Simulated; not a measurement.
# AlBH (doublet): correlated methods under varied settings at distance B1–Al2 = 4.614 Å

Aim: run AlBH (doublet) at one geometry under a spread of methods and options, and see what each costs and gives.

Program: an electronic-structure code, Gaussian basis. Level of theory: the settings change from run to run. These are calculated values, not measurements.

15 further runs of the same task are left out: 10 that didn't finish, 5 set aside as unsound or not needed.

**1. What is computed**

The geometry derives from a PBE0/def2-TZVP stationary point (not a proven minimum). One bond is set to the value named and the two fragments are kept rigid.

3 atoms, charge 0, spin multiplicity 2.

Atoms are counted from 1 here; the program's logs count them from 0.

Bond lengths: B1–H3 1.196 Å.

**2. NEVPT2(3,9)/6-31G**

in.yaml

```yaml
crystal:
  periodic: [false, false, false]
  atoms:
    - {symbol: B, position_ang: [0.000000, -0.114970, 1.145290]}
    - {symbol: Al, position_ang: [0.000000, 0.012624, -3.466945]}
    - {symbol: H, position_ang: [0.000000, 0.102345, 2.321655]}
basis:
  gaussian: {orbitals: 6-31G}
magnetization: {spin_polarized: false, initial_magnetization: 1}
correlation: {method: sc_nevpt2, electrons: outside_noble_gas, active_space: {window: {electrons: 3, orbitals: 9}, states: [{multiplicity: 2, weights: [1, 1]}, {multiplicity: 4, weights: [1]}]}}
output: {forces: true}
```

Run with:

```console
dft run in.yaml --threads 1 --pin off --events-out ev --progress --plain --max-ram 2393MiB
```

The log of the run, cut to the lines that bear on the results:

```text
Functional definition: HF
  name "HF"
  cite "Fock, Z. Phys. 61, 126 (1930) doi:10.1007/BF01340294"
  parent pbe
[...]
482 factors; integrals over basis functions are off by at most 1.6e-7 eV
[...]
mean field -7264.51423980 eV, -266.9659742479 hartree, gradient 2.3e-6 eV, S^2 0.750000; 11 other end points of the search recorded, 0 dependent functions left out
reference -7264.51423980 eV, -266.9659742479 hartree; 10, 9 occupied and 14, 15 virtual orbitals, 482 factors
state -7265.37983568 eV, -266.9977843100 hartree
state -7265.37947959 eV, -266.9977712238 hartree
state -7265.37983568 eV, -266.9977843100 hartree; corrected -7266.37743941 eV, -267.0344455706 hartree
state -7265.37947959 eV, -266.9977712238 hartree; corrected -7266.37701218 eV, -267.0344298703 hartree
state -7264.23787678 eV, -266.9558180945 hartree
state -7264.23787678 eV, -266.9558180945 hartree; corrected -7265.28880785 eV, -266.9944390988 hartree
state -7265.38136727 eV, -266.9978405947 hartree
state -7265.38067932 eV, -266.9978153131 hartree
state -7265.38136727 eV, -266.9978405947 hartree; corrected -7266.36598128 eV, -267.0340244922 hartree
state -7265.38067932 eV, -266.9978153131 hartree; corrected -7266.36530207 eV, -267.0339995317 hartree
state -7264.23086538 eV, -266.9555604302 hartree
state -7264.23086538 eV, -266.9555604302 hartree; corrected -7265.26783922 eV, -266.9936685159 hartree
state -7265.37983568 eV, -266.9977843100 hartree; corrected -7266.37743941 eV, -267.0344455706 hartree
state -7265.37947959 eV, -266.9977712238 hartree; corrected -7266.37701218 eV, -267.0344298703 hartree
state -7264.23787678 eV, -266.9558180945 hartree; corrected -7265.28880785 eV, -266.9944390988 hartree
[...]
Total energy: -7266.01441981 eV, -267.0211048466 hartree
Atom 0 at     0.000000    -0.114970     1.145290 Å, force    -0.000000    -0.097450    -0.632914 eV/Å
Atom 1 at     0.000000     0.012624    -3.466945 Å, force     0.000000    -0.003004     0.061495 eV/Å
Atom 2 at     0.000000     0.102345     2.321655 Å, force     0.000000     0.100454     0.571418 eV/Å
Dipole moment:     0.000000     0.021070     0.211178 e Å
```

Run time: 6.5 s. Hardware: 1 thread of Arm Neoverse V2, shared host.

From the report: 162 determinants; active occupations (of the averaged states) 1.57, 0.51, 0.49, 0.22, 0.19, 0.01, 0.00, 0.00, 0.00.

**3. BCCD on UHF/6-31G**

in.yaml

```yaml
crystal:
  periodic: [false, false, false]
  atoms:
    - {symbol: B, position_ang: [0.000000, -0.114970, 1.145290]}
    - {symbol: Al, position_ang: [0.000000, 0.012624, -3.466945]}
    - {symbol: H, position_ang: [0.000000, 0.102345, 2.321655]}
basis:
  gaussian: {orbitals: 6-31G, fitting: {mean_field: def2-universal-jkfit}}
magnetization: {spin_polarized: true, initial_magnetization: 1}
correlation: {method: bccd, electrons: outside_noble_gas}
```

The command is unchanged.

The log of the run, cut to the lines that bear on the results:

```text
Functional definition: HF
  name "HF"
  cite "Fock, Z. Phys. 61, 126 (1930) doi:10.1007/BF01340294"
  parent pbe
[...]
221 factors; integrals over basis functions are off by at most 5.3e-2 eV
[...]
mean field -7264.67805167 eV, -266.9719942233 hartree, gradient 4.1e-10 eV, S^2 1.202743; 45 other end points of the search recorded, 0 dependent functions left out
determinant -7264.67805167 eV, -266.9719942233 hartree, with singles and doubles -7266.88517917 eV, -267.0531046627 hartree
determinant -7264.67705696 eV, -266.9719576683 hartree, with singles and doubles -7266.88482607 eV, -267.0530916866 hartree
determinant -7264.67515419 eV, -266.9718877428 hartree, with singles and doubles -7266.88736274 eV, -267.0531849077 hartree
determinant -7264.67500682 eV, -266.9718823271 hartree, with singles and doubles -7266.88698932 eV, -267.0531711845 hartree
[...]
determinant -7264.55821175 eV, -266.9675901875 hartree, with singles and doubles -7266.81394207 eV, -267.0504867478 hartree
determinant -7264.53766249 eV, -266.9668350159 hartree, with singles and doubles -7266.81264191 eV, -267.0504389677 hartree
determinant -7264.51527525 eV, -266.9660123001 hartree, with singles and doubles -7266.96005432 eV, -267.0558562738 hartree
determinant -7264.33967163 eV, -266.9595589862 hartree, with singles and doubles -7266.81404759 eV, -267.0504906253 hartree
6 core orbitals not correlated: weight in the atoms' cores, before any rotation towards them, 1.000 or more for the frozen orbitals, at most 0.000 for the correlated occupied ones
reference -7264.67805167 eV, -266.9719942233 hartree; 4, 3 occupied and 14, 15 virtual orbitals, 221 factors
second order -1.26450262 eV of doubles, -0.00000000 eV of singles
cycle   1  -2.42470834 eV  change   -1.4e-1 eV  update   4.2e-2
[...]
cycle  15  -2.28130889 eV  change    3.3e-6 eV  update   7.4e-6
Total energy: -7266.95936056 eV, -267.0558307787 hartree
```

Run time: 4.4 s. Hardware: 1 thread of Arm Neoverse V2, shared host.

From the report: ⟨S²⟩ of the determinant 1.203 (pure doublet: 0.75); correlation -2.2813 eV; largest double amplitude 0.11.

**4. CISD/6-31G**

in.yaml

```yaml
crystal:
  periodic: [false, false, false]
  atoms:
    - {symbol: B, position_ang: [0.000000, -0.114970, 1.145290]}
    - {symbol: Al, position_ang: [0.000000, 0.012624, -3.466945]}
    - {symbol: H, position_ang: [0.000000, 0.102345, 2.321655]}
basis:
  gaussian: {orbitals: 6-31G}
magnetization: {spin_polarized: false, initial_magnetization: 1}
correlation: {active_space: {ras: {orbitals: [3, 1, 14], electrons: 7, max_holes: 2, max_particles: 2}, fixed_orbitals: true}}
accuracy: high
```

Launched as before.

The log of the run, cut to the lines that bear on the results:

```text
Functional definition: HF
  name "HF"
  cite "Fock, Z. Phys. 61, 126 (1930) doi:10.1007/BF01340294"
  parent pbe
[...]
491 factors; integrals over basis functions are off by at most 3.2e-9 eV
[...]
mean field -7264.51423980 eV, -266.9659742480 hartree, gradient 3.6e-8 eV, S^2 0.750000; 11 other end points of the search recorded, 0 dependent functions left out
reference -7264.51423980 eV, -266.9659742480 hartree; 10, 9 occupied and 14, 15 virtual orbitals, 491 factors
state -7266.79985459 eV, -267.0499690425 hartree
Total energy: -7266.79985459 eV, -267.0499690425 hartree
```

Wall time 0.66 s (1 thread of Arm Neoverse V2, shared host).

From the report: 2,882 determinants.

**5. CISDT/STO-3G**

in.yaml

```yaml
crystal:
  periodic: [false, false, false]
  atoms:
    - {symbol: B, position_ang: [0.000000, -0.114970, 1.145290]}
    - {symbol: Al, position_ang: [0.000000, 0.012624, -3.466945]}
    - {symbol: H, position_ang: [0.000000, 0.102345, 2.321655]}
basis:
  gaussian: {orbitals: STO-3G}
magnetization: {spin_polarized: false, initial_magnetization: 1}
correlation: {active_space: {ras: {orbitals: [3, 1, 5], electrons: 7, max_holes: 3, max_particles: 3}, fixed_orbitals: true}}
```

Launched as before.

The log of the run:

```text
Functional definition: HF
  name "HF"
  cite "Fock, Z. Phys. 61, 126 (1930) doi:10.1007/BF01340294"
  parent pbe
  exchange = exact_x
  correlation = 0
162 factors; integrals over basis functions are off by at most 1.5e-5 eV
mean field evaluation 1: about -7169.8325 eV, gradient 8.6e0 eV
mean field evaluation 2: about -7169.8387 eV, gradient 8.6e0 eV
mean field evaluation 4: about -7173.0776 eV, gradient 6.3e0 eV
mean field evaluation 8: about -7173.2215 eV, gradient 5.1e-1 eV
mean field evaluation 16: about -7173.2395 eV, gradient 5.4e-7 eV
mean field evaluation 32: about -7173.2398 eV, gradient 2.4e-4 eV
mean field evaluation 64: about -7173.2397 eV, gradient 6.4e-3 eV
mean field evaluation 96: about -7173.2396 eV, gradient 1.2e-2 eV
mean field evaluation 128: about -7173.2395 eV, gradient 3.3e-7 eV
mean field -7173.23976472 eV, -263.6116991568 hartree, gradient 1.1e-10 eV, S^2 0.750000; 11 other end points of the search recorded, 0 dependent functions left out
reference -7173.23976472 eV, -263.6116991568 hartree; 10, 9 occupied and 5, 6 virtual orbitals, 162 factors
state -7175.31088721 eV, -263.6878115047 hartree
Total energy: -7175.31088721 eV, -263.6878115047 hartree
```

It took 0.36 s on 1 thread of Arm Neoverse V2, shared host.

From the report: 1,510 determinants.

**6. HF/def2-SVP**

in.yaml

```yaml
crystal:
  periodic: [false, false, false]
  atoms:
    - {symbol: B, position_ang: [0.000000, -0.114970, 1.145290]}
    - {symbol: Al, position_ang: [0.000000, 0.012624, -3.466945]}
    - {symbol: H, position_ang: [0.000000, 0.102345, 2.321655]}
basis:
  gaussian: {orbitals: def2-SVP}
magnetization: {spin_polarized: false, initial_magnetization: 1}
hamiltonian: {xc: hf}
scf: {lower_state_search: off}
output: {forces: true, orbitals: {seedname: orbitals}}
```

Same command.

The log of the run, cut to the lines that bear on the results:

```text
Functional definition: HF
  name "HF"
  cite "Fock, Z. Phys. 61, 126 (1930) doi:10.1007/BF01340294"
  parent pbe
[...]
355 factors; integrals over basis functions are off by at most 1.1e-3 eV
[...]
mean field -7262.38259505 eV, -266.8876377485 hartree, gradient 3.8e-6 eV, S^2 0.750000; 0 other end points of the search recorded, 0 dependent functions left out
[...]
reference -7262.38259505 eV, -266.8876377485 hartree; 10, 9 occupied and 27, 28 virtual orbitals, 355 factors
Total energy: -7262.38259505 eV, -266.8876377485 hartree
Atom 0 at     0.000000    -0.114970     1.145290 Å, force     0.000000    -0.108782    -0.737821 eV/Å
Atom 1 at     0.000000     0.012624    -3.466945 Å, force    -0.000000    -0.004833     0.048963 eV/Å
Atom 2 at     0.000000     0.102345     2.321655 Å, force    -0.000000     0.113615     0.688857 eV/Å
Dipole moment:     0.000000     0.059903     0.484654 e Å
Checks for a lower state left out: stability, starts, cluster_reference, orbital_swaps, neighbouring_geometries, increment
```

It took 0.15 s on 1 thread of Arm Neoverse V2, shared host.

**7. CASCI(1,8)/6-31G**

Edit in.yaml of step 6 so:

```diff
@@ -7,6 +7,5 @@
 basis:
-  gaussian: {orbitals: def2-SVP}
+  gaussian: {orbitals: 6-31G}
 magnetization: {spin_polarized: false, initial_magnetization: 1}
-hamiltonian: {xc: hf}
+correlation: {active_space: {window: {electrons: 1, orbitals: 8}, fixed_orbitals: true}}
 scf: {lower_state_search: off}
-output: {forces: true, orbitals: {seedname: orbitals}}
```

Launched as before.

The log of the run:

```text
Functional definition: HF
  name "HF"
  cite "Fock, Z. Phys. 61, 126 (1930) doi:10.1007/BF01340294"
  parent pbe
  exchange = exact_x
  correlation = 0
these checks for a lower state are left out or cut short: stability, starts, cluster_reference, orbital_swaps, neighbouring_geometries, increment
296 factors; integrals over basis functions are off by at most 2.7e-4 eV
mean field evaluation 1: about -7262.9330 eV, gradient 7.1e0 eV
mean field evaluation 2: about -7262.9457 eV, gradient 7.1e0 eV
mean field evaluation 4: about -7264.4801 eV, gradient 1.5e0 eV
mean field evaluation 8: about -7264.5141 eV, gradient 8.9e-2 eV
mean field -7264.51424152 eV, -266.9659743112 hartree, gradient 2.5e-6 eV, S^2 0.750000; 0 other end points of the search recorded, 0 dependent functions left out
reference -7264.51424152 eV, -266.9659743112 hartree; 10, 9 occupied and 14, 15 virtual orbitals, 296 factors
state -7264.51424152 eV, -266.9659743112 hartree
Total energy: -7264.51424152 eV, -266.9659743112 hartree
Checks for a lower state left out: stability, starts, cluster_reference, orbital_swaps, neighbouring_geometries, increment
```

Wall time 0.12 s (1 thread of Arm Neoverse V2, shared host).

From the report: 6 determinants; active occupations 1.00, 0.00, 0.00, 0.00, 0.00, 0.00, 0.00, 0.00. With so small a space the active step adds no correlation: the energy is the mean field's.

**8. MRCISD+Q(relaxed)(7,5)/6-31G**

Edit in.yaml of step 7 so:

```diff
@@ -9,3 +9,2 @@
 magnetization: {spin_polarized: false, initial_magnetization: 1}
-correlation: {active_space: {window: {electrons: 1, orbitals: 8}, fixed_orbitals: true}}
-scf: {lower_state_search: off}
+correlation: {method: fic_mrcisd_q_relaxed, electrons: outside_noble_gas, active_space: {window: {electrons: 7, orbitals: 5}, states: [{multiplicity: 2, weights: [0.5, 1]}, {multiplicity: 4, weights: [1]}]}}
```

Launched as before.

The log of the run, cut to the lines that bear on the results:

```text
Functional definition: HF
  name "HF"
  cite "Fock, Z. Phys. 61, 126 (1930) doi:10.1007/BF01340294"
  parent pbe
[...]
482 factors; integrals over basis functions are off by at most 1.6e-7 eV
[...]
mean field -7264.51423980 eV, -266.9659742479 hartree, gradient 2.3e-6 eV, S^2 0.750000; 11 other end points of the search recorded, 0 dependent functions left out
reference -7264.51423980 eV, -266.9659742479 hartree; 10, 9 occupied and 14, 15 virtual orbitals, 482 factors
state -7264.75842088 eV, -266.9749477372 hartree
state -7264.75770670 eV, -266.9749214915 hartree
contracted CI cycle   1: correlation -0.00000000 eV, -0.0000000000 hartree, residual 8.00e0 eV
contracted CI cycle   2: correlation -1.87442559 eV, -0.0688838700 hartree, residual 1.99e0 eV
contracted CI cycle   3: correlation -2.03937622 eV, -0.0749456936 hartree, residual 7.84e-1 eV
[...]
contracted CI cycle   9: correlation -1.67282004 eV, -0.0614750026 hartree, residual 1.40e-1 eV
contracted CI cycle  10: correlation -1.67320731 eV, -0.0614892345 hartree, residual 3.26e-2 eV
contracted CI cycle  11: correlation -1.67324177 eV, -0.0614905009 hartree, residual 1.13e-2 eV
contracted CI cycle  12: correlation -1.67324604 eV, -0.0614906579 hartree, residual 4.19e-3 eV
contracted CI cycle  13: correlation -1.67324690 eV, -0.0614906893 hartree, residual 2.17e-3 eV
contracted CI cycle  14: correlation -1.67324718 eV, -0.0614906997 hartree, residual 1.67e-3 eV
contracted CI cycle  15: correlation -1.67324733 eV, -0.0614907053 hartree, residual 9.47e-4 eV
state -7262.20236579 eV, -266.8810144452 hartree; corrected -7264.00875577 eV, -266.9473980526 hartree
an earlier search ended where averaged states of different weights were degenerate, so these states were given the mean of their weights and the orbitals were optimised with it; in the result, neighbours among these states lie up to 7.1e-4 eV apart
Total energy: -7265.82858415 eV, -267.0142755121 hartree
```

It took 1.2 s on 1 thread of Arm Neoverse V2, shared host.

From the report: 28 determinants; active occupations (of the averaged states) 2.00, 2.00, 1.57, 0.71, 0.71.

**9. CCSD(T) on ROHF/6-31G***

in.yaml

```yaml
crystal:
  periodic: [false, false, false]
  atoms:
    - {symbol: B, position_ang: [0.000000, -0.114970, 1.145290]}
    - {symbol: Al, position_ang: [0.000000, 0.012624, -3.466945]}
    - {symbol: H, position_ang: [0.000000, 0.102345, 2.321655]}
basis:
  gaussian: {orbitals: "6-31G*", fitting: {mean_field: def2-universal-jkfit}}
magnetization: {spin_polarized: false, initial_magnetization: 1}
correlation: {method: ccsd_t, electrons: all}
scf: {omitted_lower_state_checks: [cluster_reference]}
```

Launched as before.

The log of the run, cut to the lines that bear on the results:

```text
Functional definition: HF
  name "HF"
  cite "Fock, Z. Phys. 61, 126 (1930) doi:10.1007/BF01340294"
  parent pbe
[...]
221 factors; integrals over basis functions are off by at most 7.6e-2 eV
[...]
mean field -7264.78251331 eV, -266.9758331176 hartree, gradient 2.3e-6 eV, S^2 0.750000; 11 other end points of the search recorded, 0 dependent functions left out
reference -7264.78251331 eV, -266.9758331176 hartree; 10, 9 occupied and 26, 27 virtual orbitals, 221 factors
second order -2.62520829 eV of doubles, -0.03606044 eV of singles
cycle   1  -3.29004344 eV  change   -6.3e-1 eV  update   8.4e-2
[...]
cycle  18  -3.70569645 eV  change   -1.6e-5 eV  update   1.2e-5
perturbative correction -0.06430551 eV, -0.0023631837 hartree
Total energy: -7268.55251527 eV, -267.1143781342 hartree
Checks for a lower state left out: cluster_reference
```

Wall time 1.3 s (1 thread of Arm Neoverse V2, shared host).

From the report: correlation -3.7700 eV; T1 0.011; largest double amplitude 0.10.

**10. MP2 on UHF/6-31++G****

in.yaml

```yaml
crystal:
  periodic: [false, false, false]
  atoms:
    - {symbol: B, position_ang: [0.000000, -0.114970, 1.145290]}
    - {symbol: Al, position_ang: [0.000000, 0.012624, -3.466945]}
    - {symbol: H, position_ang: [0.000000, 0.102345, 2.321655]}
basis:
  gaussian: {orbitals: "6-31++G**"}
magnetization: {spin_polarized: true, initial_magnetization: 1}
correlation: {method: mp2, electrons: valence}
```

Launched as before.

The log of the run, cut to the lines that bear on the results:

```text
Functional definition: HF
  name "HF"
  cite "Fock, Z. Phys. 61, 126 (1930) doi:10.1007/BF01340294"
  parent pbe
[...]
403 factors; integrals over basis functions are off by at most 1.5e-3 eV
[...]
mean field -7265.12995626 eV, -266.9886014108 hartree, gradient 4.6e-12 eV, S^2 1.197742; 21 other end points of the search recorded, 0 dependent functions left out
6 core orbitals not correlated: weight in the atoms' cores, before any rotation towards them, 1.000 or more for the frozen orbitals, at most 0.000 for the correlated occupied ones
reference -7265.12995626 eV, -266.9886014108 hartree; 4, 3 occupied and 38, 39 virtual orbitals, 403 factors
second order -2.19377570 eV of doubles, -0.00000000 eV of singles
Total energy: -7267.32373197 eV, -267.0692211808 hartree
```

Run time: 6.5 s. Hardware: 1 thread of Arm Neoverse V2, shared host.

From the report: ⟨S²⟩ of the determinant 1.198 (pure doublet: 0.75).

**11. The runs in one table**

Where basis and cores are those of an earlier FCI/6-31G run (-7266.9950 eV), and the state is the same kind, the miss against it is given.

```
                                                level         correlated  functions  energy (eV)  from FCI (meV)    time
           NEVPT2(3,9)/6-31G (mean of several states)  outside noble gas         24   -7266.0144                   6.5 s
                                    BCCD on UHF/6-31G  outside noble gas         24   -7266.9594            35.6   4.4 s
                                           CISD/6-31G  outside noble gas         24   -7266.7999           195.1  0.66 s
                                         CISDT/STO-3G  outside noble gas         15   -7175.3109                  0.36 s
                                          HF/def2-SVP                            37   -7262.3826                  0.15 s
                                     CASCI(1,8)/6-31G                            24   -7264.5142          2480.8  0.12 s
MRCISD+Q(relaxed)(7,5)/6-31G (mean of several states)  outside noble gas         24   -7265.8286                   1.2 s
                               CCSD(T) on ROHF/6-31G*                all         36   -7268.5525                   1.3 s
                                 MP2 on UHF/6-31++G**            valence         48   -7267.3237                   6.5 s
```

**12. What came out**

| quantity | value |
| --- | --- |
| runs | 9 |
| quickest | CASCI(1,8)/6-31G, 0.12 s |
| slowest | NEVPT2(3,9)/6-31G (mean of several states), 6.5 s |

**Reading.** Total energies in different bases, with other cores or another treatment of relativity can't be set against each other. NEVPT2(3,9)/6-31G (mean of several states) took 54 times as long as CASCI(1,8)/6-31G; the jobs differ in more than the method. Among the correlated runs with a miss given, it spans +36 to +195 meV. Hartree-Fock, CASSCF and CASCI lack dynamic correlation by design.
